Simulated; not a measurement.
A comparison from first-principles data. All rows share the structure (CsCl type) and keep Cs fixed, while the element on the remaining site is varied. Ratios to the reference expose how the gap follows bond length.

CsBr serves as the reference.

Where the numbers come from: bond length, volume per atom: r²SCAN, relaxed cell; gap: r²SCAN; HSE06 gap: HSE06, on its own or a semilocal cell. Cells of the HSE06 gaps: the r²SCAN cell for CsCl, CsH (CsCl type); its own cell for CsBr, CsI.

No claim is made that these are known or stable phases: CsH (CsCl type). Spin–orbit coupling is left out unless named; in separate runs it moves the gap by CsCl −0.06 eV (r²SCAN), CsBr −0.17 eV (r²SCAN), CsI −0.23 eV (r²SCAN); it moves the gap of CsH (CsCl type) by under 0.05 eV.

Definitions used: ln(d/d_ref), a natural logarithm; ln(gap/gap_ref), a natural logarithm; relative value = row/reference.

| crystal | shortest bond (Å) | V (Å³/atom) | E_g (eV) | HSE06 gap (eV) | measured gap (eV) | ln(d/d_ref) | ln(gap/gap_ref) | gap (relative) |
|---|---|---|---|---|---|---|---|---|
| CsCl (CsCl type) | 3.586 | 35.49 | 5.91 | 6.53 | – | −0.043 | 0.130 | 1.14 |
| CsBr (CsCl type), reference | 3.744 | 40.41 | 5.19 | 5.50 | 7.30 | 0.000 | 0.000 | 1.00 |
| CsH (CsCl type) | 3.303 | 27.74 | 3.18 | 3.62 | – | −0.125 | −0.490 | 0.88 |
| CsI (CsCl type) | 3.993 | 49.01 | 4.51 | 4.73 | 6.20 | 0.064 | −0.140 | 0.87 |

Question: One entry in the column «gap (relative)» was worked out wrongly. Which, and what should it be?

Answer: The row of CsH (CsCl type) shows 0.88. From its own inputs, relative gap: 3.18/5.19 = 0.61. The other rows agree with the rules.

With the correction: Ranking by relative gap, highest first: CsCl (1.14 ± 0.14) ≈ CsBr (1.00 ± 0.12) ≈ CsI (0.87 ± 0.10), CsH (CsCl type) (0.61 ± 0.074). The ± follows from allowances picked for this note (gap 12 %), carried to first order and added in quadrature, each row's own inputs moving alone; ≈ joins neighbours closer than their two ± added in quadrature.

Gap, computed minus measured: CsBr −2.11 eV, CsI −1.69 eV. HSE06 gap, computed minus measured: CsBr −1.80 eV, CsI −1.47 eV.

Members need not be the stable phase of their formula. Semilocal gaps as a rule run well under measured ones, by shares that differ from crystal to crystal. Rows are a sample of the computed members of this series, without regard to agreement with measurement. Limits of the draw: no layered crystals, gaps over 0.2 eV where gaps are compared. As a rule kept out of such tables: 4f compounds, open-shell compounds run without a Hubbard term, cells found unstable in the tests at hand, cells close to a higher symmetry, and runs set to a pressure or over 12 % in volume from the crystal's fullest run. A dash marks a value that is not given here.

A measured value of the kinds listed is shown where the reference table holds a checked lead value of that kind for the structure, not marked there as doubtful, approximate or recalled, whatever its agreement with ours; values from the Materials Project, the COD, web pages and sources after 2024 are not used, and direct gaps only where our runs find the gap direct. Sources of the measured entries: CsBr gap (temperature not stated), CsI gap (temperature not stated), as given in arXiv:cond-mat/9809176. Differences from them hold thermal and zero-point effects unless the basis says static lattice.
